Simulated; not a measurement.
# H2S (hydrogen sulfide), step by step

Aim: a series of 72 runs (HF/STO-3G, UHF/STO-3G, HF/3-21G, UHF/3-21G, HF/6-31G*, UHF/6-31G*, B3LYP/6-31G*, UB3LYP/6-31G*, and more) of H2S. 

The results are computed with an electronic-structure code.

**What was measured.**

NIST CCCBDB quotes, for the gas: vertical ionisation energy 10.5 eV; adiabatic ionisation energy 10.46 eV.

The runs below are set against these values where they give the same quantity.

### Step 1. The molecule

H2S: 3 atoms, total charge 0, spin state singlet. SMILES: `S`. The shape is that of a PBE0-D4/def2-TZVP optimisation. The run starts from this shape.

Bond lengths: S1–H2 1.341 Å, S1–H3 1.341 Å. Angles: H2–S1–H3 92.3°.

### Step 2. A structure relaxation at HF/STO-3G (run 1)

input.yaml reads:

```yaml
crystal:
  periodic: [false, false, false]
  atoms:
    - {symbol: S, position_ang: [0.495500, -0.280600, 0.243900]}
    - {symbol: H, position_ang: [0.097900, 0.997700, 0.162400]}
    - {symbol: H, position_ang: [-0.593400, -0.717100, -0.406300]}
basis:
  gaussian:
    orbitals: STO-3G
magnetization:
  spin_polarized: false
  initial_magnetization: 0
output: {orbitals: {seedname: orbitals}}
hamiltonian:
  xc: hf
relax:
  f_tol: 0.002
```

On the command line:

```console
$ dft run input.yaml --threads 1 --pin off --max-ram 3480MiB --events-out events.jsonl --progress --plain --runs-dir runs
```

The program printed:

```text
Warning: RAYON_NUM_THREADS=1 ignored (pool sized by the plan → 1); use --threads N
The last accepted step is kept in runs//last_step.txt (removed where the run ends without a failure and the disk answers)
[... 43 lines left out ...]
Total energy: -10729.76605902 eV, -394.3116297722 hartree
[... 3 lines left out ...]
Dipole moment:    -0.170968     0.096829    -0.084154 e Å
```

Wall time 0.69 s (1 thread of Intel Xeon Platinum 8375C at 2.90GHz (Ice Lake), shared host).

Step by step:

```
step  energy from the first frame kept (eV)  largest force (eV/Å)
   1                                 0.0000                0.6777
   2                                -0.0059                0.0737
   3                                -0.0060                0.0163
   4                                -0.0060                0.0050
   5                                -0.0060                0.0000
```

After the run. Bond lengths: S1–H2 1.329 Å, S1–H3 1.329 Å. Angles: H2–S1–H3 92.5°.

### Step 3. Vibrational wavenumbers at HF/STO-3G (run 2)

job.yaml reads:

```yaml
basis:
  gaussian:
    orbitals: STO-3G
crystal:
  periodic: [false, false, false]
  atoms:
    - {symbol: S, position_ang: [0.489821, -0.277415, 0.241101]}
    - {symbol: H, position_ang: [0.098148, 0.989712, 0.161671]}
    - {symbol: H, position_ang: [-0.587969, -0.712297, -0.402772]}
hamiltonian:
  xc: hf
phonons:
  temperatures:
    t_min: 298.15
    t_max: 298.15
    t_step: 1
```

On the command line:

```console
$ dft run job.yaml --threads 1 --pin off --max-ram 3480MiB --events-out events.jsonl --progress --plain --runs-dir runs
```

The program printed:

```text
Warning: RAYON_NUM_THREADS=1 ignored (pool sized by the plan → 1); use --threads N
[... 44 lines left out ...]
Total energy: -10729.76605902 eV, -394.3116297722 hartree
[... 3 lines left out ...]
Dipole moment:    -0.170969     0.096830    -0.084155 e Å
Vibrations: 1609.51 3274.26 3322.21 cm⁻¹, zero-point energy 0.508706 eV
```

Run time: 0.53 s. Hardware: 1 thread of Intel Xeon Platinum 8375C at 2.90GHz (Ice Lake), shared host.

Runs 3 to 35 aren't shown in full; the table further down has their settings and results.

### Step 4. The doublet cation: a structure relaxation at U-wB97M-V/def2-TZVPD (run 36)

run.yaml reads:

```yaml
crystal:
  periodic: [false, false, false]
  atoms:
    - {symbol: S, position_ang: [0.494482, -0.280055, 0.243396]}
    - {symbol: H, position_ang: [0.097821, 0.996003, 0.162172]}
    - {symbol: H, position_ang: [-0.592303, -0.715948, -0.405568]}
basis:
  gaussian:
    orbitals: def2-TZVPD
total_charge: 1
magnetization:
  spin_polarized: true
  initial_magnetization: 1
hamiltonian:
  xc: {name: wB97M-V}
relax: {}
```

On the command line:

```console
$ dft run run.yaml --threads 1 --pin off --max-ram 3480MiB --events-out events.jsonl --progress --plain --runs-dir runs
```

The program printed:

```text
Warning: RAYON_NUM_THREADS=1 ignored (pool sized by the plan → 1); use --threads N
[... 1 set-up line as earlier in the session ...]
[... 25 lines left out ...]
398 factors; their error is unknown
[... 10 lines left out ...]
398 factors; their error is unknown
[... 7 lines left out ...]
398 factors; their error is unknown
[... 5 lines left out ...]
398 factors; their error is unknown
[... 5 lines left out ...]
Total energy: -10857.08974890 eV, -398.9906890723 hartree
[... 3 lines left out ...]
Dipole moment:    -0.227683     0.128951    -0.112071 e Å
```

Run time: 15 s. Hardware: 1 thread of Intel Xeon Platinum 8375C at 2.90GHz (Ice Lake), shared host; peak memory 0.18 GiB.

Step by step:

```csv
step,energy from the first frame kept (eV),largest force (eV/Å)
1,0.0000,0.6541
2,-0.0086,0.2922
3,-0.0103,0.0050
```

After the run. Bond lengths: S1–H2 1.359 Å, S1–H3 1.359 Å. Angles: H2–S1–H3 92.8°.

Runs 37 to 71 aren't shown in full; the table further down has their settings and results.

### Step 5. The doublet cation: a structure relaxation at UCCSD(T)/cc-pVTZ (run 72)

input.yaml reads:

```yaml
basis:
  gaussian:
    orbitals: cc-pVTZ
crystal:
  periodic: [false, false, false]
  atoms:
    - {symbol: S, position_ang: [0.495242, -0.280485, 0.243770]}
    - {symbol: H, position_ang: [0.097899, 0.997353, 0.162362]}
    - {symbol: H, position_ang: [-0.593140, -0.716868, -0.406131]}
magnetization:
  spin_polarized: true
  initial_magnetization: 1
total_charge: 1
accuracy: high
scf:
  omitted_lower_state_checks: [cluster_reference]
relax: {}
correlation:
  method: ccsd_t
```

On the command line:

```console
$ dft run input.yaml --threads 1 --pin off --max-ram 3480MiB --events-out events.jsonl --progress --plain --runs-dir runs
```

The program printed:

```text
Warning: RAYON_NUM_THREADS=1 ignored (pool sized by the plan → 1); use --threads N
[... 1 set-up line as earlier in the session ...]
[... 71 lines left out ...]
5 core orbitals not correlated: weight in the atoms' cores, before any rotation towards them, 1.000 or more for the frozen orbitals, at most 0.000 for the correlated occupied ones
[... 57 lines left out ...]
Dipole moment:    -0.238359     0.134997    -0.117326 e Å
Checks for a lower state left out: cluster_reference
```

Wall time 68 s (1 thread of Intel Xeon Platinum 8375C at 2.90GHz (Ice Lake), shared host); peak memory 0.46 GiB.

Steps, from the record of the run:

```
step  energy from the first frame kept (eV)  largest force (eV/Å)
   1                                 0.0000                0.6275
   2                                -0.0092                0.2933
   3                                -0.0108                0.0055
```

After the run. Bond lengths: S1–H2 1.361 Å, S1–H3 1.361 Å. Angles: H2–S1–H3 93.1°.

### Step 6. The series

```
run                                level         task  walk f tol  partner  energy (Eh)  wall time
  1                            HF/STO-3G     optimise       0.002     base  -394.311630     0.69 s
  2                            HF/STO-3G  frequencies           –     base  -394.311630     0.53 s
  3                           UHF/STO-3G       energy           –   cation  -394.060657     0.08 s
  4                           UHF/STO-3G     optimise           –   cation  -394.062798     0.57 s
  5                             HF/3-21G     optimise       0.002     base  -396.704666     0.63 s
  6                             HF/3-21G  frequencies           –     base  -396.704666     0.69 s
  7                            UHF/3-21G       energy           –   cation  -396.351038     0.08 s
  8                            UHF/3-21G     optimise           –   cation  -396.351365     0.67 s
  9      HF/6-31G* (Cartesian functions)     optimise       0.002     base  -398.667323     0.89 s
 10      HF/6-31G* (Cartesian functions)  frequencies           –     base  -398.667323      1.1 s
 11     UHF/6-31G* (Cartesian functions)       energy           –   cation  -398.326874     0.18 s
 12     UHF/6-31G* (Cartesian functions)     optimise           –   cation  -398.326992        1 s
 13   B3LYP/6-31G* (Cartesian functions)     optimise       0.002     base  -399.385435      1.9 s
 14   B3LYP/6-31G* (Cartesian functions)  frequencies           –     base  -399.385435      2.2 s
 15  UB3LYP/6-31G* (Cartesian functions)       energy           –   cation  -399.004039     0.71 s
 16  UB3LYP/6-31G* (Cartesian functions)     optimise           –   cation  -399.004264      2.6 s
 17                         PBE/def2-SVP     optimise       0.002     base  -399.083608      1.4 s
 18                         PBE/def2-SVP  frequencies           –     base  -399.083608      1.3 s
 19                        UPBE/def2-SVP       energy           –   cation  -398.707034     0.47 s
 20                        UPBE/def2-SVP     optimise           –   cation  -398.707553      2.2 s
 21     MP2/6-31G* (Cartesian functions)     optimise       0.002     base  -398.788412     0.99 s
 22     MP2/6-31G* (Cartesian functions)  frequencies           –     base  -398.788412      1.1 s
 23    UMP2/6-31G* (Cartesian functions)       energy           –   cation  -398.425424     0.14 s
 24    UMP2/6-31G* (Cartesian functions)     optimise           –   cation  -398.425617      1.1 s
 25                   B3LYP-D4/def2-TZVP     optimise       0.002     base  -399.426244      2.3 s
 26                   B3LYP-D4/def2-TZVP  frequencies           –     base  -399.426244      3.3 s
 27                  UB3LYP-D4/def2-TZVP       energy           –   cation  -399.043421     0.91 s
 28                  UB3LYP-D4/def2-TZVP     optimise           –   cation  -399.043841      3.9 s
 29                      CCSD(T)/cc-pVDZ     optimise       0.002     base  -398.865147      4.2 s
 30                      CCSD(T)/cc-pVDZ  frequencies           –     base  -398.865147      5.7 s
 31                     UCCSD(T)/cc-pVDZ       energy           –   cation  -398.499482        1 s
 32                     UCCSD(T)/cc-pVDZ     optimise           –   cation  -398.499857      6.9 s
 33                   wB97M-V/def2-TZVPD     optimise       0.002     base  -399.373586      9.6 s
 34                   wB97M-V/def2-TZVPD  frequencies           –     base  -399.373586       11 s
 35                 U-wB97M-V/def2-TZVPD       energy           –   cation  -398.990310      3.6 s
 36                 U-wB97M-V/def2-TZVPD     optimise           –   cation  -398.990689       15 s
 37                    CCSD(T)/def2-TZVP     optimise       0.002     base  -398.921074       12 s
 38                    CCSD(T)/def2-TZVP  frequencies           –     base  -398.921074       32 s
 39                   UCCSD(T)/def2-TZVP       energy           –   cation  -398.543927      1.9 s
 40                   UCCSD(T)/def2-TZVP     optimise           –   cation  -398.544315       34 s
 41                          MP2/cc-pVTZ     optimise       0.002     base  -398.903648      3.6 s
 42                          MP2/cc-pVTZ  frequencies           –     base  -398.903648      5.1 s
 43                         UMP2/cc-pVTZ       energy           –   cation  -398.523892     0.53 s
 44                         UMP2/cc-pVTZ     optimise           –   cation  -398.524281      4.2 s
 45                           HF/cc-pVTZ     optimise       0.002     base  -398.713096      1.7 s
 46                           HF/cc-pVTZ  frequencies           –     base  -398.713096      1.7 s
 47                          UHF/cc-pVTZ       energy           –   cation  -398.374492     0.38 s
 48                          UHF/cc-pVTZ     optimise           –   cation  -398.374801      2.3 s
 49                         BLYP/cc-pVTZ     optimise       0.002     base  -399.403073      3.3 s
 50                         BLYP/cc-pVTZ  frequencies           –     base  -399.403073      3.6 s
 51                        UBLYP/cc-pVTZ       energy           –   cation  -399.026296     0.97 s
 52                        UBLYP/cc-pVTZ     optimise           –   cation  -399.026736      3.6 s
 53                    wB97X-V/def2-TZVP     optimise       0.002     base  -399.341367      6.6 s
 54                    wB97X-V/def2-TZVP  frequencies           –     base  -399.341367      7.5 s
 55                  U-wB97X-V/def2-TZVP       energy           –   cation  -398.958859      2.7 s
 56                  U-wB97X-V/def2-TZVP     optimise           –   cation  -398.959272       11 s
 57                 PBE-D3(BJ)/def2-TZVP     optimise       0.002     base  -399.227435      2.8 s
 58                 PBE-D3(BJ)/def2-TZVP  frequencies           –     base  -399.227435      2.7 s
 59                UPBE-D3(BJ)/def2-TZVP       energy           –   cation  -398.847383     0.75 s
 60                UPBE-D3(BJ)/def2-TZVP     optimise           –   cation  -398.847864      2.8 s
 61                      MP2/aug-cc-pVDZ     optimise       0.002     base  -398.853218      2.7 s
 62                      MP2/aug-cc-pVDZ  frequencies           –     base  -398.853218      3.9 s
 63                     UMP2/aug-cc-pVDZ       energy           –   cation  -398.477746     0.38 s
 64                     UMP2/aug-cc-pVDZ     optimise           –   cation  -398.478123      2.7 s
 65                     PBE0/aug-cc-pVTZ     optimise       0.002     base  -399.268030      4.5 s
 66                     PBE0/aug-cc-pVTZ  frequencies           –     base  -399.268030      6.3 s
 67                    UPBE0/aug-cc-pVTZ       energy           –   cation  -398.887096      1.6 s
 68                    UPBE0/aug-cc-pVTZ     optimise           –   cation  -398.887556      6.9 s
 69                      CCSD(T)/cc-pVTZ     optimise       0.002     base  -398.935403       25 s
 70                      CCSD(T)/cc-pVTZ  frequencies           –     base  -398.935403       50 s
 71                     UCCSD(T)/cc-pVTZ       energy           –   cation  -398.556514      4.2 s
 72                     UCCSD(T)/cc-pVTZ     optimise           –   cation  -398.556912       68 s
```

### Step 7. Outcome

| quantity | value |
| --- | --- |
| doublet cation, run 72: total energy at the end | -398.55691 Eh |
| doublet cation, run 72: correlation energy (5 core orbitals frozen) | -182.4 mEh |
| doublet cation, run 72: (T) correction | -5.70 mEh |
| doublet cation, run 72: ⟨S²⟩ of the reference determinant | 0.765 |
| doublet cation, run 72: T1 diagnostic | 0.012 |
| vertical ionisation energy (to the doublet cation), HF/STO-3G | 6.829 eV |
| vertical ionisation energy (to the doublet cation), HF/3-21G | 9.623 eV |
| vertical ionisation energy (to the doublet cation), MP2/6-31G* | 9.877 eV |
| vertical ionisation energy (to the doublet cation), CCSD(T)/def2-TZVP | 10.263 eV |
| vertical ionisation energy (to the doublet cation), BLYP/cc-pVTZ | 10.253 eV |
| vertical ionisation energy (to the doublet cation), wB97X-V/def2-TZVP | 10.409 eV |
| vertical ionisation energy (to the doublet cation), MP2/aug-cc-pVDZ | 10.217 eV |
| adiabatic ionisation energy (to the doublet cation, no zero-point term), HF/STO-3G | 6.771 eV |

At HF/STO-3G: the vertical ionisation energy comes to 6.83 eV (157 kcal/mol). In a minimal basis such a difference can be off by several eV, whatever the method. At HF/3-21G: the vertical ionisation energy comes to 9.62 eV (928 kJ/mol). At MP2/6-31G*: the vertical ionisation energy comes to 9.88 eV (228 kcal/mol). The measured vertical value is 10.50 eV (NIST CCCBDB): this level is 0.62 eV (6 %) too low. At CCSD(T)/def2-TZVP: removing an electron at fixed nuclei costs 10.26 eV (237 kcal/mol). Totals of different functionals can't be ranked against each other. In runs 1, 2, 3, 4 the basis is minimal, so the values are rough. All runs together took 6.9 min, the longest 68 s.
